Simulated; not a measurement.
# CH₂N+ (triplet): one geometry, many settings, part 2 of 2

Gaussian basis; the settings change from run to run. Earlier steps stand in the parts before.

## Step 10: MRCISD+Q(4,5)/6-31G

Contents of in.yaml:

```yaml
crystal:
  periodic: [false, false, false]
  atoms:
    - {symbol: N, position_ang: [0.000000, 0.000000, 0.548062]}
    - {symbol: C, position_ang: [0.000000, 0.000000, -0.817088]}
    - {symbol: H, position_ang: [0.000000, 0.863263, 1.060214]}
    - {symbol: H, position_ang: [0.000000, -0.863263, 1.060214]}
basis:
  gaussian: {orbitals: 6-31G}
total_charge: 1
magnetization: {spin_polarized: false, initial_magnetization: 2}
correlation: {method: fic_mrcisd_q, electrons: outside_noble_gas, active_space: {window: {electrons: 4, orbitals: 5}, states: [{multiplicity: 3, weights: [0.5, 1]}]}}
```

The run is started by

```sh
$ dft run in.yaml --threads 1 --pin off --events-out ev --progress --plain --max-ram 2393MiB
```

The program printed:

```text
Functional definition: HF
  name "HF"
  cite "Fock, Z. Phys. 61, 126 (1930) doi:10.1007/BF01340294"
  parent pbe
  exchange = exact_x
  correlation = 0
515 factors; integrals over basis functions are off by at most 2.0e-7 eV
mean field evaluation 1: about -2526.4523 eV, gradient 3.7e1 eV
mean field evaluation 2: about -2526.4572 eV, gradient 3.7e1 eV
mean field evaluation 4: about -2530.2058 eV, gradient 3.9e0 eV
mean field evaluation 8: about -2530.3141 eV, gradient 1.1e-3 eV
mean field evaluation 16: about -2528.7664 eV, gradient 7.8e-5 eV
mean field evaluation 32: about -2530.3141 eV, gradient 1.9e-6 eV
mean field -2530.31408527 eV, -92.9873275252 hartree, gradient 1.9e-6 eV, S^2 2.000000; 5 other end points of the search recorded, 0 dependent functions left out
reference -2530.31408527 eV, -92.9873275252 hartree; 8, 6 occupied and 14, 16 virtual orbitals, 515 factors
state -2531.39468394 eV, -93.0270387938 hartree
state -2529.46442965 eV, -92.9561032570 hartree
contracted CI cycle   1: correlation 0.00000000 eV, 0.0000000000 hartree, residual 1.69e1 eV
contracted CI cycle   2: correlation -3.55114652 eV, -0.1305022276 hartree, residual 3.55e0 eV
contracted CI cycle   3: correlation -3.74648394 eV, -0.1376807455 hartree, residual 9.29e-1 eV
contracted CI cycle   4: correlation -3.76111087 eV, -0.1382182750 hartree, residual 2.07e-1 eV
contracted CI cycle   5: correlation -3.76179043 eV, -0.1382432484 hartree, residual 5.60e-2 eV
contracted CI cycle   6: correlation -3.76184004 eV, -0.1382450715 hartree, residual 1.63e-2 eV
contracted CI cycle   7: correlation -3.76184520 eV, -0.1382452613 hartree, residual 4.56e-3 eV
contracted CI cycle   8: correlation -3.76184560 eV, -0.1382452759 hartree, residual 1.28e-3 eV
contracted CI cycle   9: correlation -3.76184563 eV, -0.1382452769 hartree, residual 3.33e-4 eV
state -2531.39468394 eV, -93.0270387938 hartree; corrected -2535.38286147 eV, -93.1736016147 hartree
contracted CI cycle   1: correlation 0.00000000 eV, 0.0000000000 hartree, residual 1.59e1 eV
contracted CI cycle   2: correlation -3.23007508 eV, -0.1187030696 hartree, residual 2.67e0 eV
contracted CI cycle   3: correlation -3.35123943 eV, -0.1231557776 hartree, residual 6.76e-1 eV
contracted CI cycle   4: correlation -3.35849865 eV, -0.1234225491 hartree, residual 1.67e-1 eV
contracted CI cycle   5: correlation -3.35894476 eV, -0.1234389432 hartree, residual 4.07e-2 eV
contracted CI cycle   6: correlation -3.35897260 eV, -0.1234399661 hartree, residual 1.03e-2 eV
contracted CI cycle   7: correlation -3.35897441 eV, -0.1234400329 hartree, residual 2.54e-3 eV
contracted CI cycle   8: correlation -3.35897454 eV, -0.1234400374 hartree, residual 7.22e-4 eV
state -2529.46442965 eV, -92.9561032570 hartree; corrected -2533.00125623 eV, -93.0860792367 hartree
state -2530.92827863 eV, -93.0098987148 hartree
state -2528.71676451 eV, -92.9286270701 hartree
contracted CI cycle   1: correlation 0.00000000 eV, 0.0000000000 hartree, residual 1.70e1 eV
contracted CI cycle   2: correlation -3.71326621 eV, -0.1364600164 hartree, residual 3.93e0 eV
contracted CI cycle   3: correlation -3.99939495 eV, -0.1469750536 hartree, residual 1.49e0 eV
contracted CI cycle   4: correlation -4.04327790 eV, -0.1485877222 hartree, residual 5.76e-1 eV
contracted CI cycle   5: correlation -4.04950269 eV, -0.1488164789 hartree, residual 1.98e-1 eV
contracted CI cycle   6: correlation -4.05016958 eV, -0.1488409869 hartree, residual 6.00e-2 eV
contracted CI cycle   7: correlation -4.05022929 eV, -0.1488431809 hartree, residual 1.74e-2 eV
contracted CI cycle   8: correlation -4.05023530 eV, -0.1488434018 hartree, residual 6.28e-3 eV
contracted CI cycle   9: correlation -4.05023618 eV, -0.1488434343 hartree, residual 2.46e-3 eV
contracted CI cycle  10: correlation -4.05023632 eV, -0.1488434394 hartree, residual 1.00e-3 eV
state -2530.92827863 eV, -93.0098987148 hartree; corrected -2535.31755696 eV, -93.1712017183 hartree
contracted CI cycle   1: correlation 0.00000000 eV, 0.0000000000 hartree, residual 1.64e1 eV
contracted CI cycle   2: correlation -3.36096017 eV, -0.1235130080 hartree, residual 3.43e0 eV
contracted CI cycle   3: correlation -3.55360230 eV, -0.1305924756 hartree, residual 1.05e0 eV
contracted CI cycle   4: correlation -3.57266392 eV, -0.1312929776 hartree, residual 3.30e-1 eV
contracted CI cycle   5: correlation -3.57477306 eV, -0.1313704870 hartree, residual 1.12e-1 eV
contracted CI cycle   6: correlation -3.57501390 eV, -0.1313793374 hartree, residual 3.75e-2 eV
contracted CI cycle   7: correlation -3.57503998 eV, -0.1313802959 hartree, residual 1.22e-2 eV
contracted CI cycle   8: correlation -3.57504323 eV, -0.1313804156 hartree, residual 4.78e-3 eV
contracted CI cycle   9: correlation -3.57504383 eV, -0.1313804375 hartree, residual 2.27e-3 eV
contracted CI cycle  10: correlation -3.57504396 eV, -0.1313804423 hartree, residual 1.02e-3 eV
state -2528.71676451 eV, -92.9286270701 hartree; corrected -2532.50572995 eV, -93.0678689817 hartree
state -2531.39468394 eV, -93.0270387938 hartree; corrected -2535.38286147 eV, -93.1736016147 hartree
state -2529.46442965 eV, -92.9561032570 hartree; corrected -2533.00125623 eV, -93.0860792367 hartree
the orbitals are reached from a further start. From the first start the search ends at -2529.45389842 eV, -92.9557162414 hartree
Total energy: -2533.79512465 eV, -93.1152533627 hartree
```

Run time: 1.8 s. Hardware: 1 thread of Arm Neoverse V2, shared host.

From the report: 24 determinants; active occupations (of the averaged states) 1.61, 1.24, 1.00, 0.13, 0.01.

## Step 11: All runs side by side

Where basis and cores are those of an earlier UCCSDT(Q)/cc-pVDZ run (-2538.8043 eV), and the state is the same kind, the miss against it is given.

```
                                             level         correlated  functions  energy (eV)  from UCCSDT(Q) (meV)    time
                                 MP2 on ROHF/6-31G  outside noble gas         22   -2534.6167                        0.21 s
CASSCF(10,6)/STO-3G (excited root 2 of an average)                            12   -2493.4289                        0.15 s
MRCISD+Q(6,4)/6-31G (excited root 1 of an average)                all         22   -2533.0967                        0.54 s
                               CASSCF(4,3)/cc-pVDZ                            38   -2531.3698                7434.6  0.27 s
      BCCD on ROHF/cc-pVDZ (beside a point charge)  outside noble gas         38   -2536.8070                         1.5 s
                        CCSD(T) on ROHF/def2-mTZVP  outside noble gas         44   -2539.2664                         1.7 s
                                   CISD/def2-mTZVP  outside noble gas         44   -2538.4998                           3 s
              CISDT/STO-3G (beside a point charge)                all         12   -2501.8301                        0.27 s
      MRCISD+Q(4,5)/6-31G (mean of several states)  outside noble gas         22   -2533.7951                         1.8 s
```

## Step 12: Summary of results

This closing draws on all 2 parts.

| quantity | value |
| --- | --- |
| runs | 9 |
| quickest | CASSCF(10,6)/STO-3G (excited root 2 of an average), 0.15 s |
| slowest | CISD/def2-mTZVP, 3 s |

Total energies in different bases, with other cores or another treatment of relativity can't be set against each other. CISD/def2-mTZVP took 20 times as long as CASSCF(10,6)/STO-3G (excited root 2 of an average); the jobs differ in more than the method. Hartree-Fock, CASSCF and CASCI lack dynamic correlation by design.
